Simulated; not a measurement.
SrO (rock salt, Fm-3m), DFT-PBE with PAW potentials, all energies at zero smearing, with the estimated change up to a 700 eV cutoff added, with one set of potentials and settings (totals compare only within such a set). Cell of 2 atoms (1 Sr, 1 O): -4114.635 eV.

```
element                            reference phase  E (eV/atom)
-------  -----------------------------------------  -----------
Sr                       C2/m, 3 atoms in the cell   -3544.2201
O        C2/m, 4 atoms in the cell, spin-polarised    -565.0000
```

Formation energy per atom, worked out: (-4114.635 − 1×(-3544.2201) − 1×(-565.0000))/2 = -2.707 eV/atom (-261 kJ per mol of atoms), at 0 K, without zero-point energy or fitted corrections.

Measured, for comparison: ΔH_f (eV/atom) -3.07 [room temperature; 298 K; as given in arXiv:1811.08952] against -2.71. The calculation is for a static lattice.

The PBE relaxation kept the symmetry of its start. The references are the lowest solids computed at this level, not always the standard phases (solids in place of the gases).

Potentials: the later of the program's two PAW sets.
